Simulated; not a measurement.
**CHB (triplet): trial inputs and their diagnosis at distance B1–C2 = 1.315 Å**

3 inputs are run for CHB (triplet) as typed; the log has to tell whether the result can be used and what must change.

Method: the settings change from run to run; program: unnamed code, Gaussian basis.

18 further runs of the same task are left out: 15 that didn't finish, 3 set aside as unsound or not needed.

**1. The geometry**

The geometry derives from a PBE0/def2-TZVP stationary point (not a proven minimum). One bond is set to the value named and the two fragments are kept rigid.

3 atoms, charge 0, spin multiplicity 3.

Atoms are counted from 1 here; the program's logs count them from 0.

Bond lengths: B1–C2 1.315 Å, B1–H3 1.179 Å. Angles: C2–B1–H3 180.0°.

Geometry (Å):

```
B     0.0000    0.0000    0.0454
C     0.0000    0.0000   -1.2696
H     0.0000    0.0000    1.2241
```

**2. Input 1**

in.yaml

```yaml
crystal:
  periodic: [false, false, false]
  atoms:
    - {symbol: B, position_ang: [0.000000, 0.000000, 0.045429]}
    - {symbol: C, position_ang: [0.000000, 0.000000, -1.269571]}
    - {symbol: H, position_ang: [0.000000, 0.000000, 1.224141]}
basis:
  gaussian: {orbitals: 6-31G}
correlation: {method: sc_nevpt2, electrons: outside_noble_gas, active_space: {window: {electrons: 4, orbitals: 4}}}
magnetization: {spin_polarized: true, initial_magnetization: 2}
```

The run is started by

```
$ dft run in.yaml --threads 1 --pin off --events-out ev --progress --plain --max-ram 2393MiB
```

The log of the run:

```text
Error: invalid value for `correlation.active_space`: it starts from restricted Hartree–Fock orbitals; set hamiltonian.xc: hf without magnetization.spin_polarized
```

It took 0.03 s on 1 thread of Arm Neoverse V1, shared host.

**Diagnosis.** The run was refused. An active space is asked on unrestricted orbitals. To mend it, drop spin_polarized: true.

**3. Input 2**

in.yaml

```yaml
crystal:
  periodic: [false, false, false]
  atoms:
    - {symbol: B, position_ang: [0.000000, 0.000000, 0.045429]}
    - {symbol: C, position_ang: [0.000000, 0.000000, -1.269571]}
    - {symbol: H, position_ang: [0.000000, 0.000000, 1.224141]}
basis:
  gaussian: {orbitals: 6-31G}
magnetization: {spin_polarized: false, initial_magnetization: 2}
hamiltonian: {pseudopotentials: {relativity: none}}
correlation: {method: ccsd_t, electrons: valence, diis_vectors: 12}
scf: {lower_state_search: light}
multiplicity: 3
```

The command is unchanged.

The log of the run:

```text
Error: YAML parse error: error: line 13 column 1: unknown field `multiplicity`, expected one of crystal, accuracy, basis, kpoints, hamiltonian, magnetization, projection, total_charge, correlation, batch, efield, external_charges, scf, relax, neb, saddle, md, ramp, phonons, dielectric, real_time, elastic, magnetic_configurations, gw, evaluate, workflow, output, checkpoint, execution
  --> <input>:13:1
   |
11 | correlation: {method: ccsd_t, electrons: valence, diis_vectors: 1…
12 | scf: {lower_state_search: light}
13 | multiplicity: 3
   | ^ unknown field `multiplicity`, expected one of crystal, accuracy, basis, kpoints, hamiltonian, magnetization, projection, total_charge, correlation, batch, efield, external_charges, scf, relax, neb, saddle, md, ramp, phonons, dielectric, real_time, elastic, magnetic_configurations, gw, evaluate, workflow, output, checkpoint, execution
```

Wall time 0.03 s (1 thread of Arm Neoverse V1, shared host).

What is wrong: The run was refused. The input holds a key that the program doesn't read here. Fix: remove it or spell it as the reference does.

**4. Input 3**

in.yaml

```yaml
crystal:
  periodic: [false, false, false]
  atoms:
    - {symbol: B, position_ang: [0.000000, 0.000000, 0.045429]}
    - {symbol: C, position_ang: [0.000000, 0.000000, -1.269571]}
    - {symbol: H, position_ang: [0.000000, 0.000000, 1.224141]}
basis:
  gaussian: {orbitals: def2-TZVPP, fitting: {mean_field: def2-universal-jkfit}, point_charges: [{charge: -1.00, position_ang: [3.483, -0.002, 0.311]}]}
magnetization: {spin_polarized: false, initial_magnetization: 2}
correlation: {method: ccsdtq, electrons: all}
output: {forces: true}
```

Same command.

The log of the run:

```text
Functional definition: HF
  name "HF"
  cite "Fock, Z. Phys. 61, 126 (1930) doi:10.1007/BF01340294"
  parent pbe
  exchange = exact_x
  correlation = 0
168 factors; integrals over basis functions are off by at most 9.2e-1 eV
mean field evaluation 1: about -1712.5158 eV, gradient 1.5e1 eV
mean field evaluation 2: about -1713.3603 eV, gradient 5.6e0 eV
mean field evaluation 4: about -1713.4959 eV, gradient 3.4e-1 eV
mean field evaluation 8: about -1712.5158 eV, gradient 1.5e1 eV
mean field evaluation 16: about -1713.4907 eV, gradient 3.1e-1 eV
mean field evaluation 32: about -1713.2026 eV, gradient 2.3e-1 eV
mean field evaluation 64: about -1713.1790 eV, gradient 5.3e-1 eV
mean field evaluation 96: about -1713.1830 eV, gradient 2.5e0 eV
mean field evaluation 128: about -1713.2182 eV, gradient 2.8e0 eV
mean field -1713.49687700 eV, -62.9698487799 hartree, gradient 1.3e-6 eV, S^2 2.000000; 8 other end points of the search recorded, 0 dependent functions left out
mean field evaluation 160: about -1713.4202 eV, gradient 7.5e-1 eV
determinant -1713.49687700 eV, -62.9698487799 hartree, with singles and doubles -1720.15853136 eV, -63.2146600621 hartree
determinant -1713.34363444 eV, -62.9642172196 hartree, with singles and doubles -1720.15647381 eV, -63.2145844485 hartree
determinant -1713.49687700 eV, -62.9698487799 hartree, with singles and doubles -1720.11788175 eV, -63.2131662165 hartree
determinant -1713.34363444 eV, -62.9642172196 hartree, with singles and doubles -1720.11537583 eV, -63.2130741257 hartree
reference -1713.34363444 eV, -62.9642172196 hartree; 7, 5 occupied and 69, 71 virtual orbitals, 168 factors
```

Wall time 99 s (1 thread of Arm Neoverse V1, shared host).

**Diagnosis.** The run was cut at its time limit. The job is too large for the time given. Cure: a smaller basis or space, or a lower level; a longer limit helps only where the log shows it near its end.

**5. How the runs ended**

| input | level | ended | cause | time |
| --- | --- | --- | --- | --- |
| 1 | NEVPT2(4,4)/6-31G | refused | an active space is asked on unrestricted orbitals | 0.03 s |
| 2 | CCSD(T) on ROHF/6-31G | refused | the input holds a key that the program doesn't read here | 0.03 s |
| 3 | CCSDTQ on ROHF/def2-TZVPP | cut at its time limit | the job is too large for the time given | 99 s |

2 refused, 1 cut at its time limit.
